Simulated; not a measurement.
# C3H5FO2: one molecule under many settings, part 2 of 2

Gaussian basis; the settings change from run to run. The steps go on from the part before.

**7. wB97/def2-TZVPD**

in.yaml

```yaml
crystal:
  periodic: [false, false, false]
  atoms:
    - {symbol: O, position_ang: [-1.613398, -1.168884, -0.664101]}
    - {symbol: C, position_ang: [-0.681730, -0.996387, 0.306872]}
    - {symbol: C, position_ang: [0.261902, -0.060295, 0.389554]}
    - {symbol: O, position_ang: [1.159229, 0.024839, 1.424486]}
    - {symbol: C, position_ang: [0.543589, 1.046314, -0.569351]}
    - {symbol: F, position_ang: [-0.321001, 1.018500, -1.654362]}
    - {symbol: H, position_ang: [-1.493139, -0.484737, -1.332119]}
    - {symbol: H, position_ang: [-0.769357, -1.746186, 1.087858]}
    - {symbol: H, position_ang: [0.981452, -0.673812, 2.060131]}
    - {symbol: H, position_ang: [0.431632, 2.017162, -0.075652]}
    - {symbol: H, position_ang: [1.566121, 0.966483, -0.952516]}
basis:
  gaussian: {orbitals: def2-TZVPD}
hamiltonian: {xc: {name: wB97}}
output: {forces: true}
```

Command:

```sh
dft run in.yaml --threads 4 --pin off --events-out ev --progress --plain --max-ram 10444MiB
```

The program printed, cut to the lines that bear on the results:

```text
Functional definition: wB97
  name "wB97"
  cite "Chai & Head-Gordon, J. Chem. Phys. 128, 084106 (2008) doi:10.1063/1.2834918"
  cite "Becke, J. Chem. Phys. 107, 8554 (1997) doi:10.1063/1.475007"
[...]
  # The coefficients of nought are those of the uniform gas.
[...]
      + integral(e_c_pw_opposite_spin*poly(b97_u_opposite, 1, cos1, cos2, cos3, cos4))
1342 factors; their error is unknown
571 factors; integrals over basis functions are off by at most 3.4e-5 eV
[...]
mean field -10004.89848228 eV, -367.6732376599 hartree, gradient 5.0e-5 eV, S^2 0.000000; 0 other end points of the search recorded, 0 dependent functions left out
[...]
reference -10004.89846588 eV, -367.6732370573 hartree; 24, 24 occupied and 252, 252 virtual orbitals, 1342 factors
Total energy: -10004.89846588 eV, -367.6732370573 hartree
Atom 0 at    -1.613398    -1.168884    -0.664101 Å, force    -0.200521    -0.031848    -0.218013 eV/Å
Atom 1 at    -0.681730    -0.996387     0.306872 Å, force     0.288813     0.078506     0.285568 eV/Å
Atom 2 at     0.261902    -0.060295     0.389554 Å, force    -0.330457    -0.235327    -0.139947 eV/Å
Atom 3 at     1.159229     0.024839     1.424486 Å, force     0.166957     0.005438     0.208353 eV/Å
Atom 4 at     0.543589     1.046314    -0.569351 Å, force     0.360385     0.238957     0.174405 eV/Å
Atom 5 at    -0.321001     1.018500    -1.654362 Å, force    -0.284580    -0.019112    -0.344793 eV/Å
Atom 6 at    -1.493139    -0.484737    -1.332119 Å, force    -0.039329     0.030387    -0.086591 eV/Å
Atom 7 at    -0.769357    -1.746186     1.087858 Å, force     0.009160    -0.035114     0.047277 eV/Å
Atom 8 at     0.981452    -0.673812     2.060131 Å, force     0.034589    -0.021117     0.067265 eV/Å
Atom 9 at     0.431632     2.017162    -0.075652 Å, force    -0.012982     0.003015     0.011449 eV/Å
Atom 10 at     1.566121     0.966483    -0.952516 Å, force     0.007966    -0.013785    -0.004973 eV/Å
Dipole moment:     0.226661     0.050994     0.239564 e Å
```

Wall time 3.1 s (4 threads of AMD EPYC 9R45, shared host); peak memory 0.68 GiB.

Largest force 0.466 eV/Å, dipole 1.60 D.

**8. r2SCAN/def2-TZVPP**

This run has high accuracy.

in.yaml, as its differences from that of step 7:

```diff
@@ -15,4 +15,5 @@
 basis:
-  gaussian: {orbitals: def2-TZVPD}
-hamiltonian: {xc: {name: wB97}}
+  gaussian: {orbitals: def2-TZVPP}
+hamiltonian: {xc: {name: r2SCAN}}
+accuracy: high
 output: {forces: true}
```

Launched as before.

The program printed, cut to the lines that bear on the results:

```text
Functional definition: r2SCAN
  name "r2SCAN"
  cite "Furness, Kaplan, Ning, Perdew & Sun, J. Phys. Chem. Lett. 11, 8208 (2020) doi:10.1021/acs.jpclett.0c02405"
  cite "Furness, Kaplan, Ning, Perdew & Sun, J. Phys. Chem. Lett. 11, 9248 (2020) doi:10.1021/acs.jpclett.0c03077"
  parent r2scan
[...]
4620 factors; integrals over basis functions are off by at most 1.6e-8 eV
[...]
mean field -10001.59816801 eV, -367.5519533477 hartree, gradient 2.9e-8 eV, S^2 0.000000; 0 other end points of the search recorded, 0 dependent functions left out
[...]
reference -10001.59816882 eV, -367.5519533775 hartree; 24, 24 occupied and 232, 232 virtual orbitals, 4620 factors
Total energy: -10001.59816882 eV, -367.5519533775 hartree
Atom 0 at    -1.613398    -1.168884    -0.664101 Å, force    -0.251276    -0.088654    -0.213982 eV/Å
Atom 1 at    -0.681730    -0.996387     0.306872 Å, force     0.009938    -0.158244     0.211180 eV/Å
Atom 2 at     0.261902    -0.060295     0.389554 Å, force    -0.038448     0.117562    -0.187754 eV/Å
Atom 3 at     1.159229     0.024839     1.424486 Å, force     0.243606     0.089383     0.203833 eV/Å
Atom 4 at     0.543589     1.046314    -0.569351 Å, force     0.250079     0.044267     0.264208 eV/Å
Atom 5 at    -0.321001     1.018500    -1.654362 Å, force    -0.234883    -0.029780    -0.267960 eV/Å
Atom 6 at    -1.493139    -0.484737    -1.332119 Å, force     0.024960     0.036173    -0.011564 eV/Å
Atom 7 at    -0.769357    -1.746186     1.087858 Å, force    -0.006823    -0.007202    -0.004911 eV/Å
Atom 8 at     0.981452    -0.673812     2.060131 Å, force    -0.023307    -0.043615     0.020279 eV/Å
Atom 9 at     0.431632     2.017162    -0.075652 Å, force     0.006493     0.024902    -0.001897 eV/Å
Atom 10 at     1.566121     0.966483    -0.952516 Å, force     0.019662     0.015208    -0.011431 eV/Å
Dipole moment:     0.210454     0.046110     0.224620 e Å
```

Wall time 7.5 s (4 threads of AMD EPYC 9R45, shared host); peak memory 1.9 GiB.

Largest force 0.366 eV/Å, dipole 1.49 D.

**9. RPBE/x2c-TZVPPall**

Set apart from the defaults: D3(BJ) dispersion.

in.yaml, as its differences from that of step 8:

```diff
@@ -15,5 +15,4 @@
 basis:
-  gaussian: {orbitals: def2-TZVPP}
-hamiltonian: {xc: {name: r2SCAN}}
-accuracy: high
+  gaussian: {orbitals: x2c-TZVPPall}
+hamiltonian: {xc: {name: RPBE}, dispersion: d3bj}
 output: {forces: true}
```

The command is unchanged.

The program printed, cut to the lines that bear on the results:

```text
Functional definition: RPBE
  name "RPBE"
  cite "Hammer, Hansen & Nørskov, Phys. Rev. B 59, 7413 (1999) doi:10.1103/PhysRevB.59.7413"
  cite "Perdew, Burke & Ernzerhof, Phys. Rev. Lett. 77, 3865 (1996) doi:10.1103/PhysRevLett.77.3865"
[...]
1293 factors; their error is unknown
[...]
mean field -10012.72462714 eV, -367.9608431790 hartree, gradient 2.1e-5 eV, S^2 0.000000; 0 other end points of the search recorded, 0 dependent functions left out
[...]
reference -10012.72466589 eV, -367.9608446030 hartree; 24, 24 occupied and 232, 232 virtual orbitals, 1293 factors
Total energy: -10013.70884200 eV, -367.9970124080 hartree
Relativity: scalar
Atom 0 at    -1.613398    -1.168884    -0.664101 Å, force    -0.713009    -0.509747    -0.293217 eV/Å
Atom 1 at    -0.681730    -0.996387     0.306872 Å, force    -0.066688    -0.307777     0.290455 eV/Å
Atom 2 at     0.261902    -0.060295     0.389554 Å, force     0.089693     0.269890    -0.205630 eV/Å
Atom 3 at     1.159229     0.024839     1.424486 Å, force     0.686453     0.419094     0.359319 eV/Å
Atom 4 at     0.543589     1.046314    -0.569351 Å, force     0.324596     0.041851     0.365246 eV/Å
Atom 5 at    -0.321001     1.018500    -1.654362 Å, force    -0.530404     0.058161    -0.757372 eV/Å
Atom 6 at    -1.493139    -0.484737    -1.332119 Å, force     0.088789     0.300718    -0.247564 eV/Å
Atom 7 at    -0.769357    -1.746186     1.087858 Å, force    -0.019637    -0.167048     0.169289 eV/Å
Atom 8 at     0.981452    -0.673812     2.060131 Å, force    -0.121715    -0.345724     0.267606 eV/Å
Atom 9 at     0.431632     2.017162    -0.075652 Å, force    -0.001399     0.241471     0.128058 eV/Å
Atom 10 at     1.566121     0.966483    -0.952516 Å, force     0.263321    -0.000890    -0.076192 eV/Å
Dipole moment:     0.196759     0.043494     0.209752 e Å
```

Run time: 1.1 s. Hardware: 4 threads of AMD EPYC 9R45, shared host; peak memory 0.34 GiB.

Largest force 0.926 eV/Å, dipole 1.40 D.

**10. PBE/def2-mTZVP**

This run has high accuracy.

in.yaml, as its differences from that of step 9:

```diff
@@ -15,4 +15,4 @@
 basis:
-  gaussian: {orbitals: x2c-TZVPPall}
-hamiltonian: {xc: {name: RPBE}, dispersion: d3bj}
-output: {forces: true}
+  gaussian: {orbitals: def2-mTZVP}
+hamiltonian: {xc: {name: PBE}}
+accuracy: high
```

The command is unchanged.

The program printed:

```text
Functional definition: PBE
  name "PBE"
  cite "Perdew, Burke & Ernzerhof, Phys. Rev. Lett. 77, 3865 (1996) doi:10.1103/PhysRevLett.77.3865"
  parent pbe
  parameter kappa = 0.804
  parameter beta = 0.06672455060314922
  exchange = pbe_x(kappa = kappa, mu = beta*pi^2/3)
  correlation = pbe_c(beta = beta)
2874 factors; integrals over basis functions are off by at most 6.2e-9 eV
mean field evaluation 1: about -9984.7006 eV, gradient 7.3e1 eV
mean field evaluation 2: about -9970.3192 eV, gradient 1.1e2 eV
mean field evaluation 4: about -9994.8346 eV, gradient 8.0e0 eV
mean field evaluation 8: about -9994.9590 eV, gradient 2.6e-1 eV
mean field evaluation 16: about -9994.9488 eV, gradient 2.6e-4 eV
mean field -9994.94879524 eV, -367.3075934056 hartree, gradient 3.7e-8 eV, S^2 0.000000; 0 other end points of the search recorded, 0 dependent functions left out
reference -9994.94879877 eV, -367.3075935351 hartree; 24, 24 occupied and 115, 115 virtual orbitals, 2874 factors
Total energy: -9994.94879877 eV, -367.3075935351 hartree
```

Wall time 1.5 s (4 threads of AMD EPYC 9R45, shared host); peak memory 0.5 GiB.

**11. The runs in one table**

| level | charge | multiplicity | geometry | functions | energy (eV) | time |
| --- | --- | --- | --- | --- | --- | --- |
| BHLYP/def2-SVP | 0 | 1 | relaxed | 109 | -9989.578 | 0.35 s |
| PBE/x2c-TZVPPall | 0 | 1 | relaxed | 256 | -10002.439 | 0.55 s |
| PBEsol/x2c-TZVPPall | 0 | 1 | relaxed | 256 | -9967.194 | 1.1 s |
| rPW86-PBE/cc-pVDZ | 0 | 1 | relaxed | 109 | -10021.439 | 0.8 s |
| CAM-B3LYP/STO-3G | 0 | 1 | shaken, point charge | 35 | -9857.119 | 0.3 s |
| wB97/def2-TZVPD | 0 | 1 | relaxed | 276 | -10004.898 | 3.1 s |
| r2SCAN/def2-TZVPP | 0 | 1 | relaxed | 256 | -10001.598 | 7.5 s |
| RPBE/x2c-TZVPPall | 0 | 1 | relaxed | 256 | -10013.709 | 1.1 s |
| PBE/def2-mTZVP | 0 | 1 | relaxed | 139 | -9994.949 | 1.5 s |

**12. Summary of results**

The summary covers parts 1 to 2.

| quantity | value |
| --- | --- |
| runs | 9 |
| quickest | CAM-B3LYP/STO-3G, 0.3 s |
| slowest | r2SCAN/def2-TZVPP, 7.5 s |
| spread of total energies, same state and geometry | 54.2 eV |
| dipole, same state and geometry | 1.40 to 1.67 D |

Run time spans a factor of 25, from CAM-B3LYP/STO-3G to r2SCAN/def2-TZVPP. The jobs differ in tasks and options as well as level. The totals spread over 54 eV; they can't be compared across methods or bases. At the PBE0-D4/def2-TZVP geometry and in the same state, runs without warnings or point charges leave forces up to 0.93 eV/Å (RPBE/x2c-TZVPPall). At that geometry and state the dipole changes by 20 % between the lowest and highest value.
